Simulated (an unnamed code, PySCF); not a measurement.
Species: spiropentane, C5H8, charge 0, multiplicity 1. SMILES: C1CC12CC2
Coordinates optimised at B3LYP-D3(BJ)/def2-TZVP (unnamed code):
```xyz
13

C      0.0000     0.0000     0.0000
C     -0.0042     0.7545     1.2698
C     -0.0040    -0.7717     1.2594
C      0.7672     0.0086    -1.2621
C     -0.7590     0.0085    -1.2671
H     -0.9167     1.2536     1.5717
H      0.9063     1.2537     1.5777
H     -0.9164    -1.2750     1.5546
H      0.9065    -1.2748     1.5605
H      1.2695    -0.9007    -1.5682
H      1.2693     0.9221    -1.5558
H     -1.2591    -0.9009    -1.5764
H     -1.2593     0.9220    -1.5641
```
Charge 0, spin multiplicity 1.

Quantity: enthalpy of formation at 298 K, in kcal/mol. Set-up: valence correlation only; no dispersion term unless named; non-relativistic; UHF or UKS for open shells; spin-orbit terms left out; LANL2DZ all-electron up to Ne; 6-31G* and kin with 6d, 5d where marked. Basis-set limits of correlation are two-point, X^-3; Hartree-Fock from the larger set. [CCSD(T)-MP2]/basis is that difference in the basis named. Ab initio and DFT rows: single points at B3LYP-D3(BJ) geometries (unnamed code), with unscaled harmonic terms from B3LYP/6-31G* (unnamed code) at its own minima, enthalpies of formation by atomisation with measured atoms.

Measured values: G2/97 table in ASE (Curtiss et al.); they hold spin-orbit and core effects, anharmonicity. For C1CC12CC2 (enthalpy of formation at 298 K) the tabulated value and RI-MP2/CBS(cc-pVTZ,cc-pVQZ)+[CCSD(T)-MP2]/cc-pVTZ (unnamed code) part by 3.2 kcal/mol: another conformer or state, missing terms or a fault of the table's entry are possible.

Value to compare with, the measured value: 44.3 kcal/mol.

| level | program | enthalpy of formation at 298 K (kcal/mol) | error |
|---|---|---|---|
| HF/3-21G | unnamed code | 422.7 | 378.4 |
| HF/LANL2DZ | unnamed code | 427.8 | 383.5 |
| PBE/LANL2DZ | unnamed code | 44.8 | 0.5 |
| BP86/def2-SVP | PySCF | -2.9 | -47.2 |
| PBE0/6-31G* | unnamed code | 27.4 | -16.9 |
| M06-2X/6-31G* (5d) | PySCF | 34.8 | -9.5 |
| PBE/def2-TZVPD | unnamed code | 14.9 | -29.4 |
| M06-2X/def2-TZVPD | PySCF | 40.7 | -3.6 |
| wB97M-V/def2-TZVPD | unnamed code | 41.5 | -2.8 |
| RI-MP2/CBS(cc-pVTZ,cc-pVQZ)+[CCSD(T)-MP2]/cc-pVTZ | unnamed code | 47.5 | 3.2 |

Among the 6 habitual levels, HF/LANL2DZ lies farthest from the measured value (383.5 kcal/mol) and PBE/LANL2DZ nearest (0.5); 3 of 6 lie above it, and their mean absolute error is 139.3 kcal/mol, the median 32.0. One case shows no general order.

The levels are drawn from those run, B3LYP/6-31G* more often than the rest, none by its result; left out are runs that failed, that the program found above a lower state of the same kind, or whose <S^2> lies over 0.5 above the pure value.
